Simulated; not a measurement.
# Computed properties of Mg

Mg:
```yaml
crystal:
  lattice:
    - [3.19388, 0.00000, 0.00000]
    - [-1.59694, 2.76598, 0.00000]
    - [0.00000, 0.00000, 5.10513]
  atoms:
    - { symbol: Mg, position: [0.33333, 0.66667, 0.75000] }
    - { symbol: Mg, position: [0.66667, 0.33333, 0.25000] }
```

Space group P6_3/mmc (No. 194), hcp (Mg type); conventional cell a = 3.1939 Å, b = 3.1939 Å, c = 5.1051 Å, α = 90.00°, β = 90.00°, γ = 120.00°.

Method: plane-wave PAW r²SCAN. Geometry: relaxed at this level of theory. Other levels are named where they apply.

### Cell and energy

```yaml
volume_per_atom: 22.55 Å³
density: 1.79 g/cm³
```

### Electronic structure

```yaml
electronic_character: metallic (no gap)
Density of states at the Fermi level: 0.36 states/eV per atom (mean over ±0.08 eV)
```

Measured values beside these (the calculation is for a static lattice, so differences also hold thermal and zero-point effects unless the basis says static lattice):

```tsv
quantity	measured	r²SCAN	basis and source
V (Å³/atom)	22.65	22.55	static lattice; 0 K; as given in K. Lejaeghere, V. Van Speybroeck, G. Van Oost et al., Critical reviews in solid state and materials sciences (2013), arXiv:1204.2733
```

The r²SCAN relaxation kept the symmetry of its start. Axis ratios of metals converge slowly with the k-mesh, so a and c are less sure than the volume.

Potentials: the later of the program's two PAW sets.
